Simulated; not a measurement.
Rock-salt TiN was calculated with BLYP (plane waves, PAW).

Run with plane-wave cutoff 520 eV, 22×22×22 k mesh, Fermi–Dirac smearing 0.05 eV, no spin polarisation, scalar-relativistic PAW data made under PBE.

Cell (relaxed at this level):

```cif
data_NTi
_chemical_formula_sum 'Ti1 N1'
_space_group_name_H-M_alt 'P 1'
_space_group_IT_number 1
_cell_length_a 3.03618
_cell_length_b 3.03618
_cell_length_c 3.03618
_cell_angle_alpha 60.000
_cell_angle_beta 60.000
_cell_angle_gamma 60.000
loop_
_space_group_symop_operation_xyz
  'x, y, z'
loop_
_atom_site_label
_atom_site_type_symbol
_atom_site_fract_x
_atom_site_fract_y
_atom_site_fract_z
_atom_site_occupancy
Ti1 Ti 0.00000 0.00000 0.00000 1
N1 N 0.50000 0.50000 0.50000 1
```

**Question.** Predict the bulk modulus and pressure derivative B′ of the bulk modulus.

**Answer.** 
* **bulk modulus**: 256 GPa
* **pressure derivative B′ of the bulk modulus**: 4.3

The run finds no gap.

Measured, for comparison: bulk modulus 288 GPa (temperature not stated, not corrected to a static lattice; as tabulated in Krasnenko and Brik (2013), arXiv:1306.3139). Computed (rounded) less measured: bulk modulus -11 %.
